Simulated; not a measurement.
**CH₅Al (triplet): correlated methods under varied settings at distance Al1–H4 along a hydrogen transfer = 2.002 Å**

What do other methods and options give for CH₅Al (triplet) at this geometry, and how long do they take?

Program: an electronic-structure code, Gaussian basis. Level of theory: the settings change from run to run. These are calculated values, not measurements.

7 further runs of the same task are left out: 1 for a mislabelled method, 6 that didn't finish.

## (1) What is computed

The geometry derives from fragments relaxed apart (PBE0/def2-TZVP) and kept rigid, so it is no stationary point. A hydrogen atom is moved between rigid fragments.

7 atoms, charge 0, spin multiplicity 3.

Atoms are counted from 1 here; the program's logs count them from 0.

Bond lengths: Al1–H2 1.586 Å, Al1–H3 1.586 Å, H4–C5 1.090 Å, C5–H6 1.079 Å, C5–H7 1.079 Å. Angles: H2–Al1–H3 120.0°, H4–C5–H6 112.6°, H4–C5–H7 112.6°, H6–C5–H7 134.8°.

## (2) CASSCF(2,7)/6-31G

The input, in.yaml:

```yaml
crystal:
  periodic: [false, false, false]
  atoms:
    - {symbol: Al, position_ang: [-1.013473, 0.000000, 0.000000]}
    - {symbol: H, position_ang: [-1.806396, 1.373384, 0.000000]}
    - {symbol: H, position_ang: [-1.806396, -1.373384, 0.000000]}
    - {symbol: H, position_ang: [0.988527, 0.000000, 0.000000]}
    - {symbol: C, position_ang: [2.078527, 0.000000, 0.000000]}
    - {symbol: H, position_ang: [2.492996, 0.000000, 0.996161]}
    - {symbol: H, position_ang: [2.492996, 0.000000, -0.996161]}
basis:
  gaussian: {orbitals: 6-31G}
magnetization: {spin_polarized: false, initial_magnetization: 2}
correlation: {active_space: {window: {electrons: 2, orbitals: 7}}}
output: {forces: true}
```

Run with:

```sh
$ dft run in.yaml --threads 1 --pin off --events-out ev --progress --plain --max-ram 2393MiB
```

Log:

```text
Functional definition: HF
  name "HF"
  cite "Fock, Z. Phys. 61, 126 (1930) doi:10.1007/BF01340294"
  parent pbe
  exchange = exact_x
  correlation = 0
425 factors; integrals over basis functions are off by at most 2.8e-4 eV
mean field evaluation 1: about -7686.1617 eV, gradient 1.3e1 eV
mean field evaluation 2: about -7686.1618 eV, gradient 1.3e1 eV
mean field evaluation 4: about -7687.0386 eV, gradient 1.4e0 eV
mean field evaluation 8: about -7687.0484 eV, gradient 4.4e-4 eV
mean field evaluation 16: about -7686.0659 eV, gradient 4.6e-4 eV
mean field evaluation 32: about -7686.0658 eV, gradient 4.5e-2 eV
mean field -7687.04837927 eV, -282.4938174696 hartree, gradient 3.1e-6 eV, S^2 2.000000; 6 other end points of the search recorded, 0 dependent functions left out
reference -7687.04837927 eV, -282.4938174696 hartree; 13, 11 occupied and 19, 21 virtual orbitals, 425 factors
state -7687.08004843 eV, -282.4949812898 hartree
the calculation of the forces begins
Total energy: -7687.08004843 eV, -282.4949812898 hartree
Atom 0 at    -1.013473     0.000000     0.000000 Å, force    -1.109563     0.000000    -0.000000 eV/Å
Atom 1 at    -1.806396     1.373384     0.000000 Å, force    -0.381131     0.330158     0.000000 eV/Å
Atom 2 at    -1.806396    -1.373384     0.000000 Å, force    -0.381131    -0.330158     0.000000 eV/Å
Atom 3 at     0.988527     0.000000     0.000000 Å, force     0.980815    -0.000000    -0.000000 eV/Å
Atom 4 at     2.078527     0.000000     0.000000 Å, force    -0.685574    -0.000000     0.000000 eV/Å
Atom 5 at     2.492996     0.000000     0.996161 Å, force     0.788293     0.000000    -0.674540 eV/Å
Atom 6 at     2.492996     0.000000    -0.996161 Å, force     0.788293     0.000000     0.674540 eV/Å
Dipole moment:     0.251196    -0.000000     0.000000 e Å
```

Wall time 2.3 s (1 thread of Arm Neoverse V2, shared host).

From the report: 49 determinants; active occupations 1.00, 1.00, 0.00, 0.00, 0.00, 0.00, 0.00.

## (3) HF/def2-SVP

Edit in.yaml of step 2 so:

```diff
@@ -11,5 +11,6 @@
 basis:
-  gaussian: {orbitals: 6-31G}
-magnetization: {spin_polarized: false, initial_magnetization: 2}
-correlation: {active_space: {window: {electrons: 2, orbitals: 7}}}
-output: {forces: true}
+  gaussian: {orbitals: def2-SVP}
+magnetization: {spin_polarized: true, initial_magnetization: 2}
+hamiltonian: {xc: hf}
+scf: {lower_state_search: off}
+output: {forces: true, orbitals: {seedname: orbitals}}
```

Launched as before.

Log, shortened:

```text
Functional definition: HF
  name "HF"
  cite "Fock, Z. Phys. 61, 126 (1930) doi:10.1007/BF01340294"
  parent pbe
[...]
564 factors; integrals over basis functions are off by at most 1.6e-3 eV
[...]
mean field -7685.66336744 eV, -282.4429192237 hartree, gradient 3.0e-6 eV, S^2 2.020733; 0 other end points of the search recorded, 0 dependent functions left out
[...]
reference -7685.66336744 eV, -282.4429192237 hartree; 13, 11 occupied and 44, 46 virtual orbitals, 564 factors
Total energy: -7685.66336744 eV, -282.4429192237 hartree
Atom 0 at    -1.013473     0.000000     0.000000 Å, force    -1.389161    -0.000000     0.000000 eV/Å
Atom 1 at    -1.806396     1.373384     0.000000 Å, force    -0.229230     0.087286    -0.000000 eV/Å
Atom 2 at    -1.806396    -1.373384     0.000000 Å, force    -0.229230    -0.087286    -0.000000 eV/Å
Atom 3 at     0.988527     0.000000     0.000000 Å, force     0.436228     0.000000    -0.000000 eV/Å
Atom 4 at     2.078527     0.000000     0.000000 Å, force    -0.419604    -0.000000    -0.000000 eV/Å
Atom 5 at     2.492996     0.000000     0.996161 Å, force     0.915498     0.000000    -0.280221 eV/Å
Atom 6 at     2.492996     0.000000    -0.996161 Å, force     0.915498     0.000000     0.280221 eV/Å
Dipole moment:     0.260488     0.000000    -0.000000 e Å
Checks for a lower state left out: stability, starts, cluster_reference, orbital_swaps, neighbouring_geometries, increment
```

It took 0.33 s on 1 thread of Arm Neoverse V2, shared host.

From the report: ⟨S²⟩ of the determinant 2.021 (pure triplet: 2.00).

## (4) CCSD on ROHF/cc-pVDZ

Edit in.yaml of step 3 so:

```diff
@@ -11,6 +11,6 @@
 basis:
-  gaussian: {orbitals: def2-SVP}
-magnetization: {spin_polarized: true, initial_magnetization: 2}
-hamiltonian: {xc: hf}
-scf: {lower_state_search: off}
-output: {forces: true, orbitals: {seedname: orbitals}}
+  gaussian: {orbitals: cc-pVDZ}
+magnetization: {spin_polarized: false, initial_magnetization: 2}
+correlation: {method: ccsd, electrons: valence}
+scf: {lower_state_search: light}
+output: {forces: true}
```

Same command.

Log, shortened:

```text
Functional definition: HF
  name "HF"
  cite "Fock, Z. Phys. 61, 126 (1930) doi:10.1007/BF01340294"
  parent pbe
[...]
525 factors; integrals over basis functions are off by at most 1.5e-3 eV
[...]
mean field -7688.44216986 eV, -282.5450383289 hartree, gradient 8.1e-6 eV, S^2 2.000000; 6 other end points of the search recorded, 0 dependent functions left out
[...]
determinant -7688.44216986 eV, -282.5450383289 hartree, with singles and doubles -7694.95202884 eV, -282.7842712341 hartree
determinant -7687.37200806 eV, -282.5057106083 hartree, with singles and doubles -7694.02791534 eV, -282.7503106894 hartree
6 core orbitals not correlated: weight in the atoms' cores, before any rotation towards them, 1.000 or more for the frozen orbitals, at most 0.000 for the correlated occupied ones
reference -7688.44216986 eV, -282.5450383289 hartree; 7, 5 occupied and 44, 46 virtual orbitals, 525 factors
second order -5.26204895 eV of doubles, -0.10141127 eV of singles
cycle   1  -6.50990299 eV  change   -4.4e-5 eV  update   3.8e-4
[...]
cycle   9  -6.50997656 eV  change    3.7e-7 eV  update   1.6e-7
[...]
Total energy: -7694.95214642 eV, -282.7842755550 hartree
Atom 0 at    -1.013473     0.000000     0.000000 Å, force    -1.023479    -0.000000     0.000000 eV/Å
Atom 1 at    -1.806396     1.373384     0.000000 Å, force    -0.266762     0.210310     0.000000 eV/Å
Atom 2 at    -1.806396    -1.373384     0.000000 Å, force    -0.266762    -0.210310     0.000000 eV/Å
Atom 3 at     0.988527     0.000000     0.000000 Å, force    -0.154130     0.000000    -0.000000 eV/Å
Atom 4 at     2.078527     0.000000     0.000000 Å, force    -0.310770    -0.000000     0.000000 eV/Å
Atom 5 at     2.492996     0.000000     0.996161 Å, force     1.010951     0.000000     0.217882 eV/Å
Atom 6 at     2.492996     0.000000    -0.996161 Å, force     1.010951    -0.000000    -0.217882 eV/Å
Dipole moment:     0.243420     0.000000    -0.000000 e Å
```

Run time: 6.5 s. Hardware: 1 thread of Arm Neoverse V2, shared host.

From the report: correlation -6.5100 eV; T1 0.018; largest double amplitude 0.04.

## (5) BCCD(T) on ROHF/6-31G*

Edit in.yaml of step 4 so:

```diff
@@ -11,6 +11,6 @@
 basis:
-  gaussian: {orbitals: cc-pVDZ}
+  gaussian: {orbitals: "6-31G*"}
 magnetization: {spin_polarized: false, initial_magnetization: 2}
-correlation: {method: ccsd, electrons: valence}
-scf: {lower_state_search: light}
-output: {forces: true}
+correlation: {method: bccd_t, electrons: valence}
+accuracy: high
+scf: {lower_state_search: full}
```

The command is unchanged.

Log, shortened:

```text
Functional definition: HF
  name "HF"
  cite "Fock, Z. Phys. 61, 126 (1930) doi:10.1007/BF01340294"
  parent pbe
[...]
920 factors; integrals over basis functions are off by at most 3.4e-9 eV
[...]
mean field -7687.87501475 eV, -282.5241957633 hartree, gradient 2.1e-8 eV, S^2 2.000000; 11 other end points of the search recorded, 0 dependent functions left out
determinant -7687.87501475 eV, -282.5241957633 hartree, with singles and doubles -7693.26962641 eV, -282.7224440851 hartree
determinant -7686.79834133 eV, -282.4846287450 hartree, with singles and doubles -7692.41309011 eV, -282.6909669567 hartree
6 core orbitals not correlated: weight in the atoms' cores, before any rotation towards them, 1.000 or more for the frozen orbitals, at most 0.000 for the correlated occupied ones
reference -7687.87501475 eV, -282.5241957633 hartree; 7, 5 occupied and 31, 33 virtual orbitals, 920 factors
second order -4.30457272 eV of doubles, -0.10344509 eV of singles
cycle   1  -5.39457845 eV  change    3.3e-5 eV  update   4.8e-3
[...]
cycle  19  -5.39068854 eV  change  -7.1e-10 eV  update  7.3e-10
perturbative correction -0.10532398 eV, -0.0038705849 hartree
Total energy: -7693.37102728 eV, -282.7261704982 hartree
```

It took 4 s on 1 thread of Arm Neoverse V2, shared host.

From the report: correlation -5.4960 eV; largest double amplitude 0.03.

## (6) MRCISD+Q(2,3)/STO-3G

Edit in.yaml of step 5 so:

```diff
@@ -11,6 +11,5 @@
 basis:
-  gaussian: {orbitals: "6-31G*"}
+  gaussian: {orbitals: STO-3G, point_charges: [{charge: 0.50, position_ang: [5.921, 0.483, -0.309]}]}
 magnetization: {spin_polarized: false, initial_magnetization: 2}
-correlation: {method: bccd_t, electrons: valence}
-accuracy: high
-scf: {lower_state_search: full}
+hamiltonian: {pseudopotentials: {relativity: none}}
+correlation: {method: fic_mrcisd_q, electrons: all, active_space: {window: {electrons: 2, orbitals: 3}}}
```

Launched as before.

Log, shortened:

```text
Functional definition: HF
  name "HF"
  cite "Fock, Z. Phys. 61, 126 (1930) doi:10.1007/BF01340294"
  parent pbe
[...]
219 factors; integrals over basis functions are off by at most 8.9e-5 eV
[...]
mean field -7595.42125689 eV, -279.1265828291 hartree, gradient 1.2e-6 eV, S^2 2.000000; 0 other end points of the search recorded, 0 dependent functions left out
reference -7595.42125689 eV, -279.1265828291 hartree; 13, 11 occupied and 6, 8 virtual orbitals, 219 factors
state -7595.42125689 eV, -279.1265828291 hartree
contracted CI cycle   1: correlation 0.00000000 eV, 0.0000000000 hartree, residual 1.26e1 eV
contracted CI cycle   2: correlation -2.75869165 eV, -0.1013800481 hartree, residual 2.94e0 eV
contracted CI cycle   3: correlation -2.85332080 eV, -0.1048576053 hartree, residual 6.59e-1 eV
contracted CI cycle   4: correlation -2.85850139 eV, -0.1050479884 hartree, residual 1.21e-1 eV
contracted CI cycle   5: correlation -2.85881695 eV, -0.1050595851 hartree, residual 3.45e-2 eV
contracted CI cycle   6: correlation -2.85883357 eV, -0.1050601958 hartree, residual 9.90e-3 eV
contracted CI cycle   7: correlation -2.85883488 eV, -0.1050602442 hartree, residual 2.66e-3 eV
contracted CI cycle   8: correlation -2.85883498 eV, -0.1050602477 hartree, residual 6.50e-4 eV
state -7595.42125689 eV, -279.1265828291 hartree; corrected -7598.48028512 eV, -279.2390000434 hartree
WARN: 1 active orbitals are nearly empty or full. The corrections depend on them more than the energy does, and are more stable in an active space without them
Total energy: -7598.48028512 eV, -279.2390000434 hartree
```

Wall time 0.27 s (1 thread of Arm Neoverse V2, shared host).

From the report: 9 determinants; active occupations 1.00, 1.00, 0.00. The report marks this result as in doubt.

## (7) CASSCF(2,5)/6-31G*

Edit in.yaml of step 6 so:

```diff
@@ -11,5 +11,5 @@
 basis:
-  gaussian: {orbitals: STO-3G, point_charges: [{charge: 0.50, position_ang: [5.921, 0.483, -0.309]}]}
+  gaussian: {orbitals: "6-31G*"}
 magnetization: {spin_polarized: false, initial_magnetization: 2}
-hamiltonian: {pseudopotentials: {relativity: none}}
-correlation: {method: fic_mrcisd_q, electrons: all, active_space: {window: {electrons: 2, orbitals: 3}}}
+correlation: {active_space: {window: {electrons: 2, orbitals: 5}}}
+accuracy: high
```

The command is unchanged.

Log:

```text
Functional definition: HF
  name "HF"
  cite "Fock, Z. Phys. 61, 126 (1930) doi:10.1007/BF01340294"
  parent pbe
  exchange = exact_x
  correlation = 0
920 factors; integrals over basis functions are off by at most 3.4e-9 eV
mean field evaluation 1: about -7686.8556 eV, gradient 1.4e1 eV
mean field evaluation 2: about -7686.8788 eV, gradient 1.4e1 eV
mean field evaluation 4: about -7687.8629 eV, gradient 1.6e0 eV
mean field evaluation 8: about -7687.8750 eV, gradient 7.7e-4 eV
mean field evaluation 16: about -7686.1732 eV, gradient 8.5e0 eV
mean field evaluation 32: about -7687.3664 eV, gradient 1.7e0 eV
mean field -7687.87501475 eV, -282.5241957633 hartree, gradient 2.1e-8 eV, S^2 2.000000; 5 other end points of the search recorded, 0 dependent functions left out
reference -7687.87501475 eV, -282.5241957633 hartree; 13, 11 occupied and 31, 33 virtual orbitals, 920 factors
state -7687.90796171 eV, -282.5254065418 hartree
Total energy: -7687.90796171 eV, -282.5254065418 hartree
```

It took 2.1 s on 1 thread of Arm Neoverse V2, shared host.

From the report: 25 determinants; active occupations 1.00, 1.00, 0.00, 0.00, 0.00.

## (8) HF/STO-3G

Edit in.yaml of step 7 so:

```diff
@@ -11,5 +11,7 @@
 basis:
-  gaussian: {orbitals: "6-31G*"}
+  gaussian: {orbitals: STO-3G}
 magnetization: {spin_polarized: false, initial_magnetization: 2}
-correlation: {active_space: {window: {electrons: 2, orbitals: 5}}}
+hamiltonian: {xc: hf}
 accuracy: high
+scf: {lower_state_search: full}
+output: {orbitals: {seedname: orbitals}}
```

Launched as before.

Log:

```text
Functional definition: HF
  name "HF"
  cite "Fock, Z. Phys. 61, 126 (1930) doi:10.1007/BF01340294"
  parent pbe
  exchange = exact_x
  correlation = 0
317 factors; integrals over basis functions are off by at most 1.7e-8 eV
mean field evaluation 1: about -7594.3041 eV, gradient 1.1e1 eV
mean field evaluation 2: about -7594.3411 eV, gradient 1.1e1 eV
mean field evaluation 4: about -7595.4184 eV, gradient 7.6e-1 eV
mean field evaluation 8: about -7595.4252 eV, gradient 1.3e-4 eV
mean field evaluation 16: about -7500.8209 eV, gradient 4.7e1 eV
mean field evaluation 32: about -7595.4009 eV, gradient 1.7e-1 eV
mean field evaluation 64: about -7595.4251 eV, gradient 1.1e-1 eV
mean field evaluation 96: about -7595.4251 eV, gradient 1.4e-1 eV
mean field -7595.42523922 eV, -279.1267291773 hartree, gradient 1.9e-8 eV, S^2 2.000000; 6 other end points of the search recorded, 0 dependent functions left out
reference -7595.42523922 eV, -279.1267291773 hartree; 13, 11 occupied and 6, 8 virtual orbitals, 317 factors
Total energy: -7595.42523922 eV, -279.1267291773 hartree
```

Wall time 0.18 s (1 thread of Arm Neoverse V2, shared host).

## (9) BCCD on ROHF/def2-SVP

Edit in.yaml of step 8 so:

```diff
@@ -11,7 +11,6 @@
 basis:
-  gaussian: {orbitals: STO-3G}
+  gaussian: {orbitals: def2-SVP}
 magnetization: {spin_polarized: false, initial_magnetization: 2}
-hamiltonian: {xc: hf}
-accuracy: high
-scf: {lower_state_search: full}
-output: {orbitals: {seedname: orbitals}}
+correlation: {method: bccd, electrons: outside_noble_gas}
+scf: {lower_state_search: off}
+output: {forces: true}
```

The command is unchanged.

Log, shortened:

```text
Functional definition: HF
  name "HF"
  cite "Fock, Z. Phys. 61, 126 (1930) doi:10.1007/BF01340294"
  parent pbe
[...]
564 factors; integrals over basis functions are off by at most 1.6e-3 eV
[...]
mean field -7685.47717999 eV, -282.4360769611 hartree, gradient 1.9e-6 eV, S^2 2.000000; 0 other end points of the search recorded, 0 dependent functions left out
6 core orbitals not correlated: weight in the atoms' cores, before any rotation towards them, 1.000 or more for the frozen orbitals, at most 0.000 for the correlated occupied ones
reference -7685.47717999 eV, -282.4360769611 hartree; 7, 5 occupied and 44, 46 virtual orbitals, 564 factors
second order -5.21943121 eV of doubles, -0.10014952 eV of singles
cycle   1  -6.13624999 eV  change   -8.1e-1 eV  update   6.3e-2
[...]
cycle  13  -6.41341738 eV  change    2.3e-7 eV  update   3.8e-7
[...]
Total energy: -7691.89059737 eV, -282.6717657027 hartree
Atom 0 at    -1.013473     0.000000     0.000000 Å, force    -1.136910     0.000000     0.000000 eV/Å
Atom 1 at    -1.806396     1.373384     0.000000 Å, force    -0.207669     0.095624    -0.000000 eV/Å
Atom 2 at    -1.806396    -1.373384     0.000000 Å, force    -0.207669    -0.095624     0.000000 eV/Å
Atom 3 at     0.988527     0.000000     0.000000 Å, force    -0.018235    -0.000000     0.000000 eV/Å
Atom 4 at     2.078527     0.000000     0.000000 Å, force    -0.364113     0.000000    -0.000000 eV/Å
Atom 5 at     2.492996     0.000000     0.996161 Å, force     0.967298     0.000000     0.086914 eV/Å
Atom 6 at     2.492996     0.000000    -0.996161 Å, force     0.967298    -0.000000    -0.086914 eV/Å
Dipole moment:     0.241277     0.000000     0.000000 e Å
Checks for a lower state left out: starts, cluster_reference, orbital_swaps, neighbouring_geometries, increment
```

Run time: 6.5 s. Hardware: 1 thread of Arm Neoverse V2, shared host; peak memory 0.29 GiB.

From the report: correlation -6.4134 eV; largest double amplitude 0.03.

## (10) The runs in one table

Where basis and cores are those of an earlier UCCSDT(Q)/cc-pVDZ run (-7695.1076 eV), and the state is the same kind, the miss against it is given. † marks a result that the program doubts.

```
                                         level         correlated  functions  energy (eV)  from UCCSDT(Q) (meV)    time
                             CASSCF(2,7)/6-31G                            32   -7687.0800                         2.3 s
                                   HF/def2-SVP                            57   -7685.6634                        0.33 s
                          CCSD on ROHF/cc-pVDZ            valence         57   -7694.9521                 155.4   6.5 s
                        BCCD(T) on ROHF/6-31G*            valence         44   -7693.3710                           4 s
MRCISD+Q(2,3)/STO-3G (beside a point charge) †                all         19   -7598.4803                        0.27 s
                            CASSCF(2,5)/6-31G*                            44   -7687.9080                         2.1 s
                                     HF/STO-3G                            19   -7595.4252                        0.18 s
                         BCCD on ROHF/def2-SVP  outside noble gas         57   -7691.8906                         6.5 s
```

## (11) Outcome

| quantity | value |
| --- | --- |
| runs | 8 |
| quickest | HF/STO-3G, 0.18 s |
| slowest | BCCD on ROHF/def2-SVP, 6.5 s |

**Reading.** Total energies in different bases, with other cores or another treatment of relativity can't be set against each other. BCCD on ROHF/def2-SVP took 36 times as long as HF/STO-3G; the jobs differ in more than the method.
